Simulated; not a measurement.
# AlO+ (triplet): the correlation ladder at distance Al1–O2 = 4.691 Å, cc-pVDZ

How much of the correlation energy of AlO+ (triplet) does each wave-function method recover here?

Method: cc-pVDZ, core rule «outside noble gas», up to 6 orbitals frozen; program: unnamed code, Gaussian basis.

To be run: UHF; CCSD(T) on ROHF; CCSD(T) on UHF; BCCD(T) on ROHF; CISD as a restricted active space (open shells left free, so some higher excitations enter); CCSDT(Q) on ROHF; CCSDT(Q) on UHF; CCSDTQ on ROHF; CCSDTQ on UHF; CASSCF and MRCISD+Q, 4 electrons in 4 orbitals; CASSCF and NEVPT2, 4 electrons in 4 orbitals; CASSCF and MRCISD+Q, 8 electrons in 8 orbitals; CASSCF and NEVPT2, 8 electrons in 8 orbitals; Full CI.

12 further runs of the same task are left out: 12 for a known fault of the program. Runs told in other sessions of the task aren't counted.

## Step 1: The geometry

The geometry derives from a PBE0/def2-TZVP stationary point (not a proven minimum). One bond is set to the value named and the two fragments are kept rigid.

2 atoms, charge 1, spin multiplicity 3.

Atoms are counted from 1 here; the program's logs count them from 0.

No contacts short enough for the rule that draws bonds.

As a file:

```xyz
2

Al    0.0000    0.0000    0.0000
O     0.0000    0.0000    4.6910
```

In the tables R marks a restricted open-shell determinant and U an unrestricted one; 'pair' is the active space of 4 electrons in 4 orbitals; 'valence' is the active space of 8 electrons in 8 orbitals; energies count from the table's Hartree-Fock row.

## Step 2: UHF

in.yaml reads:

```yaml
crystal:
  periodic: [false, false, false]
  atoms:
    - {symbol: Al, position_ang: [0.000000, 0.000000, 0.000000]}
    - {symbol: O, position_ang: [0.000000, 0.000000, 4.691000]}
basis:
  gaussian: {orbitals: cc-pVDZ}
total_charge: 1
magnetization: {spin_polarized: true, initial_magnetization: 2}
hamiltonian: {xc: hf}
output: {orbitals: {seedname: orbitals}}
```

Command:

```console
dft run in.yaml --threads 1 --pin off --events-out ev --progress --plain --max-ram 4096MiB --backend cpu
```

Standard output:

```text
Functional definition: HF
  name "HF"
  cite "Fock, Z. Phys. 61, 126 (1930) doi:10.1007/BF01340294"
  parent pbe
  exchange = exact_x
  correlation = 0
309 factors; integrals over basis functions are off by at most 5.5e-4 eV
mean field evaluation 1: about -8591.4965 eV, gradient 4.2e1 eV
mean field evaluation 2: about -8591.5727 eV, gradient 4.1e1 eV
mean field evaluation 4: about -8592.7192 eV, gradient 3.7e1 eV
mean field evaluation 8: about -8446.6253 eV, gradient 9.2e1 eV
mean field evaluation 16: about -8606.7411 eV, gradient 1.9e-3 eV
mean field evaluation 32: about -8606.7829 eV, gradient 3.0e-2 eV
mean field evaluation 64: about -8611.3737 eV, gradient 9.9e-1 eV
mean field evaluation 96: about -8602.6872 eV, gradient 1.1e1 eV
mean field evaluation 128: about -8602.6572 eV, gradient 1.1e1 eV
mean field evaluation 160: about -8605.0420 eV, gradient 1.7e1 eV
mean field evaluation 192: about -8606.6419 eV, gradient 1.4e0 eV
mean field evaluation 224: about -8495.3600 eV, gradient 8.4e1 eV
mean field -8611.38157752 eV, -316.4624359699 hartree, gradient 4.7e-6 eV, S^2 2.004656; 7 other end points of the search recorded, 0 dependent functions left out
reference -8611.38157752 eV, -316.4624359699 hartree; 11, 9 occupied and 21, 23 virtual orbitals, 309 factors
Total energy: -8611.38157752 eV, -316.4624359699 hartree
```

It took 0.67 s on 1 thread of AMD EPYC 7R13, shared host.

From the report: ⟨S²⟩ of the determinant 2.005 (pure triplet: 2.00).

## Step 3: CCSD(T) on ROHF

in.yaml reads:

```yaml
crystal:
  periodic: [false, false, false]
  atoms:
    - {symbol: Al, position_ang: [0.000000, 0.000000, 0.000000]}
    - {symbol: O, position_ang: [0.000000, 0.000000, 4.691000]}
basis:
  gaussian: {orbitals: cc-pVDZ}
total_charge: 1
magnetization: {spin_polarized: false, initial_magnetization: 2}
correlation: {method: ccsd_t, electrons: outside_noble_gas}
output: {forces: true}
```

Same command.

Standard output, cut to the lines that bear on the results:

```text
Functional definition: HF
  name "HF"
  cite "Fock, Z. Phys. 61, 126 (1930) doi:10.1007/BF01340294"
  parent pbe
[...]
309 factors; integrals over basis functions are off by at most 5.5e-4 eV
[...]
mean field -8611.25313856 eV, -316.4577159251 hartree, gradient 1.0e-6 eV, S^2 2.000000; 8 other end points of the search recorded, 0 dependent functions left out
[...]
determinant -8611.25313856 eV, -316.4577159251 hartree, with singles and doubles -8615.61819875 eV, -316.6181289283 hartree
determinant -8611.19413104 eV, -316.4555474387 hartree, with singles and doubles -8615.55379608 eV, -316.6157621738 hartree
determinant -8604.35947866 eV, -316.2043785965 hartree, with singles and doubles -8608.62153794 eV, -316.3610063860 hartree
determinant -8611.25313856 eV, -316.4577159251 hartree, with singles and doubles -8615.61820884 eV, -316.6181292990 hartree
determinant -8611.19413104 eV, -316.4555474387 hartree, with singles and doubles -8615.55374599 eV, -316.6157603331 hartree
6 core orbitals not correlated: weight in the atoms' cores, before any rotation towards them, 1.000 or more for the frozen orbitals, at most 0.000 for the correlated occupied ones
reference -8611.25313856 eV, -316.4577159251 hartree; 5, 3 occupied and 21, 23 virtual orbitals, 309 factors
second order -3.49569948 eV of doubles, -0.09219249 eV of singles
cycle   1  -4.36506689 eV  change    3.4e-6 eV  update   2.9e-6
[...]
cycle  10  -4.36506375 eV  change    6.5e-9 eV  update   2.3e-8
perturbative correction -0.02167097 eV, -0.0007963934 hartree
[...]
Total energy: -8615.63987328 eV, -316.6189254524 hartree
Atom 0 at     0.000000     0.000000     0.000000 Å, force    -0.000000    -0.000000     0.066809 eV/Å
Atom 1 at     0.000000     0.000000     4.691000 Å, force    -0.000000    -0.000000    -0.066809 eV/Å
Dipole moment:    -0.000000    -0.000000    -1.757678 e Å
```

It took 2.6 s on 1 thread of AMD EPYC 7R13, shared host.

From the report: correlation -4.3867 eV; T1 0.011; largest double amplitude 0.11.

## Step 4: CCSD(T) on UHF

in.yaml, as its differences from that of step 3:

```diff
@@ -8,3 +8,3 @@
 total_charge: 1
-magnetization: {spin_polarized: false, initial_magnetization: 2}
+magnetization: {spin_polarized: true, initial_magnetization: 2}
 correlation: {method: ccsd_t, electrons: outside_noble_gas}
```

The command is unchanged.

Standard output, cut to the lines that bear on the results:

```text
Functional definition: HF
  name "HF"
  cite "Fock, Z. Phys. 61, 126 (1930) doi:10.1007/BF01340294"
  parent pbe
[...]
309 factors; integrals over basis functions are off by at most 5.5e-4 eV
[...]
mean field -8611.38157752 eV, -316.4624359699 hartree, gradient 4.7e-6 eV, S^2 2.004656; 15 other end points of the search recorded, 0 dependent functions left out
determinant -8611.38157752 eV, -316.4624359699 hartree, with singles and doubles -8615.62039375 eV, -316.6182095930 hartree
determinant -8611.32048861 eV, -316.4601909936 hartree, with singles and doubles -8615.55601006 eV, -316.6158435362 hartree
determinant -8606.74109622 eV, -316.2919014274 hartree, with singles and doubles -8610.37522542 eV, -316.4254532123 hartree
determinant -8611.38157752 eV, -316.4624359699 hartree, with singles and doubles -8615.62044287 eV, -316.6182113982 hartree
determinant -8611.32048861 eV, -316.4601909936 hartree, with singles and doubles -8615.55597287 eV, -316.6158421695 hartree
6 core orbitals not correlated: weight in the atoms' cores, before any rotation towards them, 1.000 or more for the frozen orbitals, at most 0.000 for the correlated occupied ones
reference -8611.38157752 eV, -316.4624359699 hartree; 5, 3 occupied and 21, 23 virtual orbitals, 309 factors
second order -3.46090558 eV of doubles, -0.00000000 eV of singles
cycle   1  -4.23886130 eV  change    4.0e-6 eV  update   3.1e-6
[...]
cycle   9  -4.23885764 eV  change    8.4e-9 eV  update   2.9e-8
perturbative correction -0.02103324 eV, -0.0007729574 hartree
[...]
Total energy: -8615.64146841 eV, -316.6189840725 hartree
Atom 0 at     0.000000     0.000000     0.000000 Å, force     0.000000     0.000000     0.066819 eV/Å
Atom 1 at     0.000000     0.000000     4.691000 Å, force     0.000000     0.000000    -0.066819 eV/Å
Dipole moment:     0.000000     0.000000    -1.757675 e Å
```

Run time: 2.3 s. Hardware: 1 thread of AMD EPYC 7R13, shared host.

From the report: ⟨S²⟩ of the determinant 2.005 (pure triplet: 2.00); correlation -4.2599 eV; T1 0.005; largest double amplitude 0.11.

## Step 5: BCCD(T) on ROHF

in.yaml reads:

```yaml
crystal:
  periodic: [false, false, false]
  atoms:
    - {symbol: Al, position_ang: [0.000000, 0.000000, 0.000000]}
    - {symbol: O, position_ang: [0.000000, 0.000000, 4.691000]}
basis:
  gaussian: {orbitals: cc-pVDZ}
total_charge: 1
magnetization: {spin_polarized: false, initial_magnetization: 2}
correlation: {method: bccd_t, electrons: outside_noble_gas}
```

Same command.

Standard output, cut to the lines that bear on the results:

```text
Functional definition: HF
  name "HF"
  cite "Fock, Z. Phys. 61, 126 (1930) doi:10.1007/BF01340294"
  parent pbe
[...]
309 factors; integrals over basis functions are off by at most 5.5e-4 eV
[...]
mean field -8611.25313856 eV, -316.4577159251 hartree, gradient 1.0e-6 eV, S^2 2.000000; 8 other end points of the search recorded, 0 dependent functions left out
[...]
determinant -8611.25313856 eV, -316.4577159251 hartree, with singles and doubles -8615.61819875 eV, -316.6181289283 hartree
determinant -8611.19413104 eV, -316.4555474387 hartree, with singles and doubles -8615.55379608 eV, -316.6157621738 hartree
determinant -8604.35947866 eV, -316.2043785965 hartree, with singles and doubles -8608.62153794 eV, -316.3610063860 hartree
determinant -8611.25313856 eV, -316.4577159251 hartree, with singles and doubles -8615.61820884 eV, -316.6181292990 hartree
determinant -8611.19413104 eV, -316.4555474387 hartree, with singles and doubles -8615.55374599 eV, -316.6157603331 hartree
6 core orbitals not correlated: weight in the atoms' cores, before any rotation towards them, 1.000 or more for the frozen orbitals, at most 0.000 for the correlated occupied ones
reference -8611.25313856 eV, -316.4577159251 hartree; 5, 3 occupied and 21, 23 virtual orbitals, 309 factors
second order -3.49569948 eV of doubles, -0.09219249 eV of singles
cycle   1  -4.36564146 eV  change   -5.7e-4 eV  update   1.5e-3
[...]
cycle   6  -4.36500334 eV  change    4.2e-6 eV  update   6.6e-6
perturbative correction -0.02181203 eV, -0.0008015772 hartree
Total energy: -8615.63995393 eV, -316.6189284163 hartree
```

Run time: 2.2 s. Hardware: 1 thread of AMD EPYC 7R13, shared host.

From the report: correlation -4.3868 eV; largest double amplitude 0.11.

## Step 6: CISD as a restricted active space (open shells left free, so some higher excitations enter)

in.yaml, as its differences from that of step 5:

```diff
@@ -9,2 +9,2 @@
 magnetization: {spin_polarized: false, initial_magnetization: 2}
-correlation: {method: bccd_t, electrons: outside_noble_gas}
+correlation: {active_space: {ras: {orbitals: [3, 2, 21], electrons: 8, max_holes: 2, max_particles: 2}, fixed_orbitals: true}}
```

Same command.

Standard output, cut to the lines that bear on the results:

```text
Functional definition: HF
  name "HF"
  cite "Fock, Z. Phys. 61, 126 (1930) doi:10.1007/BF01340294"
  parent pbe
[...]
309 factors; integrals over basis functions are off by at most 5.5e-4 eV
[...]
mean field -8611.25313856 eV, -316.4577159251 hartree, gradient 1.0e-6 eV, S^2 2.000000; 8 other end points of the search recorded, 0 dependent functions left out
reference -8611.25313856 eV, -316.4577159251 hartree; 11, 9 occupied and 21, 23 virtual orbitals, 309 factors
state -8615.38721320 eV, -316.6096403658 hartree
Total energy: -8615.38721320 eV, -316.6096403658 hartree
```

It took 0.91 s on 1 thread of AMD EPYC 7R13, shared host.

From the report: 9,528 determinants.

## Step 7: CCSDT(Q) on ROHF

in.yaml, as its differences from that of step 6:

```diff
@@ -9,2 +9,2 @@
 magnetization: {spin_polarized: false, initial_magnetization: 2}
-correlation: {active_space: {ras: {orbitals: [3, 2, 21], electrons: 8, max_holes: 2, max_particles: 2}, fixed_orbitals: true}}
+correlation: {method: ccsdt_q, electrons: outside_noble_gas}
```

Same command.

Standard output, cut to the lines that bear on the results:

```text
Functional definition: HF
  name "HF"
  cite "Fock, Z. Phys. 61, 126 (1930) doi:10.1007/BF01340294"
  parent pbe
[...]
497 factors; integrals over basis functions are off by at most 1.2e-7 eV
[...]
mean field -8611.25314688 eV, -316.4577162309 hartree, gradient 1.0e-6 eV, S^2 2.000000; 8 other end points of the search recorded, 0 dependent functions left out
[...]
determinant -8611.25314688 eV, -316.4577162309 hartree, with singles and doubles -8615.61821806 eV, -316.6181296378 hartree
determinant -8611.19413722 eV, -316.4555476656 hartree, with singles and doubles -8615.55381235 eV, -316.6157627718 hartree
determinant -8604.35949257 eV, -316.2043791075 hartree, with singles and doubles -8608.62150736 eV, -316.3610052624 hartree
determinant -8611.25314688 eV, -316.4577162309 hartree, with singles and doubles -8615.61822800 eV, -316.6181300033 hartree
determinant -8611.19413722 eV, -316.4555476656 hartree, with singles and doubles -8615.55376239 eV, -316.6157609356 hartree
6 core orbitals not correlated: weight in the atoms' cores, before any rotation towards them, 1.000 or more for the frozen orbitals, at most 0.000 for the correlated occupied ones
reference -8611.25314688 eV, -316.4577162309 hartree; 5, 3 occupied and 21, 23 virtual orbitals, 497 factors
second order -3.49572737 eV of doubles, -0.09219253 eV of singles
cycle   1  -4.14385481 eV  change   -5.5e-1 eV  update   6.1e-2
[...]
cycle  29  -4.39012207 eV  change    9.7e-9 eV  update   4.4e-7
perturbative correction -0.00187453 eV, -0.0000688878 hartree
Total energy: -8615.64514348 eV, -316.6191191290 hartree
```

Wall time 6 s (1 thread of AMD EPYC 7R13, shared host).

From the report: correlation -4.3920 eV; T1 0.011; largest double amplitude 0.11.

## Step 8: CCSDT(Q) on UHF

in.yaml, as its differences from that of step 7:

```diff
@@ -8,3 +8,3 @@
 total_charge: 1
-magnetization: {spin_polarized: false, initial_magnetization: 2}
+magnetization: {spin_polarized: true, initial_magnetization: 2}
 correlation: {method: ccsdt_q, electrons: outside_noble_gas}
```

Same command.

Standard output, cut to the lines that bear on the results:

```text
Functional definition: HF
  name "HF"
  cite "Fock, Z. Phys. 61, 126 (1930) doi:10.1007/BF01340294"
  parent pbe
[...]
497 factors; integrals over basis functions are off by at most 1.2e-7 eV
[...]
mean field -8611.38158611 eV, -316.4624362854 hartree, gradient 4.7e-6 eV, S^2 2.004656; 15 other end points of the search recorded, 0 dependent functions left out
determinant -8611.38158611 eV, -316.4624362854 hartree, with singles and doubles -8615.62041322 eV, -316.6182103084 hartree
determinant -8611.32049496 eV, -316.4601912270 hartree, with singles and doubles -8615.55602685 eV, -316.6158441531 hartree
determinant -8606.74112124 eV, -316.2919023467 hartree, with singles and doubles -8610.37523494 eV, -316.4254535621 hartree
determinant -8611.38158611 eV, -316.4624362854 hartree, with singles and doubles -8615.62046243 eV, -316.6182121172 hartree
determinant -8611.32049496 eV, -316.4601912270 hartree, with singles and doubles -8615.55598934 eV, -316.6158427746 hartree
6 core orbitals not correlated: weight in the atoms' cores, before any rotation towards them, 1.000 or more for the frozen orbitals, at most 0.000 for the correlated occupied ones
reference -8611.38158611 eV, -316.4624362854 hartree; 5, 3 occupied and 21, 23 virtual orbitals, 497 factors
second order -3.46093290 eV of doubles, -0.00000000 eV of singles
cycle   1  -4.01163064 eV  change   -5.5e-1 eV  update   6.2e-2
[...]
cycle  28  -4.26314133 eV  change    2.8e-8 eV  update   5.1e-7
perturbative correction -0.00187122 eV, -0.0000687661 hartree
Total energy: -8615.64659866 eV, -316.6191726056 hartree
```

It took 6 s on 1 thread of AMD EPYC 7R13, shared host.

From the report: ⟨S²⟩ of the determinant 2.005 (pure triplet: 2.00); correlation -4.2650 eV; T1 0.005; largest double amplitude 0.11.

## Step 9: CCSDTQ on ROHF

in.yaml, as its differences from that of step 8:

```diff
@@ -8,3 +8,3 @@
 total_charge: 1
-magnetization: {spin_polarized: true, initial_magnetization: 2}
-correlation: {method: ccsdt_q, electrons: outside_noble_gas}
+magnetization: {spin_polarized: false, initial_magnetization: 2}
+correlation: {method: ccsdtq, electrons: outside_noble_gas}
```

Command:

```console
dft run in.yaml --threads 2 --pin off --events-out ev --progress --plain --max-ram 24576MiB --backend cuda --devices 0, --max-vram 18GiB
```

Standard output, cut to the lines that bear on the results:

```text
Functional definition: HF
  name "HF"
  cite "Fock, Z. Phys. 61, 126 (1930) doi:10.1007/BF01340294"
  parent pbe
[...]
497 factors; integrals over basis functions are off by at most 1.2e-7 eV
[...]
mean field -8611.25314688 eV, -316.4577162309 hartree, gradient 1.2e-6 eV, S^2 2.000000; 8 other end points of the search recorded, 0 dependent functions left out
[...]
determinant -8611.25314688 eV, -316.4577162309 hartree, with singles and doubles -8615.61821754 eV, -316.6181296189 hartree
determinant -8611.19413722 eV, -316.4555476656 hartree, with singles and doubles -8615.55381230 eV, -316.6157627700 hartree
determinant -8604.35949257 eV, -316.2043791075 hartree, with singles and doubles -8608.62150627 eV, -316.3610052224 hartree
determinant -8611.25314688 eV, -316.4577162309 hartree, with singles and doubles -8615.61822750 eV, -316.6181299850 hartree
determinant -8611.19413722 eV, -316.4555476656 hartree, with singles and doubles -8615.55376233 eV, -316.6157609337 hartree
6 core orbitals not correlated: weight in the atoms' cores, before any rotation towards them, 1.000 or more for the frozen orbitals, at most 0.000 for the correlated occupied ones
reference -8611.25314688 eV, -316.4577162309 hartree; 5, 3 occupied and 21, 23 virtual orbitals, 497 factors
second order -3.49572737 eV of doubles, -0.09219253 eV of singles
cycle   1  -4.14385559 eV  change   -5.5e-1 eV  update   6.1e-2
[...]
cycle  35  -4.39226732 eV  change   -1.7e-9 eV  update   6.2e-7
Total energy: -8615.64541420 eV, -316.6191290778 hartree
```

It took 36 s on 1 × H100 (card shared with other runs) with 2 threads of AMD EPYC 7R13, shared host; peak host memory 0.83 GiB.

From the report: correlation -4.3923 eV; T1 0.011; largest double amplitude 0.11.

## Step 10: CCSDTQ on UHF

in.yaml, as its differences from that of step 9:

```diff
@@ -8,3 +8,3 @@
 total_charge: 1
-magnetization: {spin_polarized: false, initial_magnetization: 2}
+magnetization: {spin_polarized: true, initial_magnetization: 2}
 correlation: {method: ccsdtq, electrons: outside_noble_gas}
```

Same command.

Standard output, cut to the lines that bear on the results:

```text
Functional definition: HF
  name "HF"
  cite "Fock, Z. Phys. 61, 126 (1930) doi:10.1007/BF01340294"
  parent pbe
[...]
497 factors; integrals over basis functions are off by at most 1.2e-7 eV
[...]
mean field -8611.38158611 eV, -316.4624362854 hartree, gradient 4.7e-6 eV, S^2 2.004656; 15 other end points of the search recorded, 0 dependent functions left out
determinant -8611.38158611 eV, -316.4624362854 hartree, with singles and doubles -8615.62041247 eV, -316.6182102812 hartree
determinant -8611.32049496 eV, -316.4601912270 hartree, with singles and doubles -8615.55602652 eV, -316.6158441411 hartree
determinant -8606.74112124 eV, -316.2919023467 hartree, with singles and doubles -8610.37522912 eV, -316.4254533483 hartree
determinant -8611.38158611 eV, -316.4624362854 hartree, with singles and doubles -8615.62046177 eV, -316.6182120927 hartree
determinant -8611.32049496 eV, -316.4601912270 hartree, with singles and doubles -8615.55598910 eV, -316.6158427657 hartree
6 core orbitals not correlated: weight in the atoms' cores, before any rotation towards them, 1.000 or more for the frozen orbitals, at most 0.000 for the correlated occupied ones
reference -8611.38158611 eV, -316.4624362854 hartree; 5, 3 occupied and 21, 23 virtual orbitals, 497 factors
second order -3.46093290 eV of doubles, -0.00000000 eV of singles
cycle   1  -4.01163145 eV  change   -5.5e-1 eV  update   6.2e-2
[...]
cycle  35  -4.26528377 eV  change    2.1e-9 eV  update   6.8e-7
Total energy: -8615.64686987 eV, -316.6191825727 hartree
```

Run time: 33 s. Hardware: 1 × H100 (card shared with other runs) with 2 threads of AMD EPYC 7R13, shared host; peak host memory 0.83 GiB.

From the report: ⟨S²⟩ of the determinant 2.005 (pure triplet: 2.00); correlation -4.2653 eV; T1 0.005; largest double amplitude 0.11.

(Continued in part 2 of 2.)
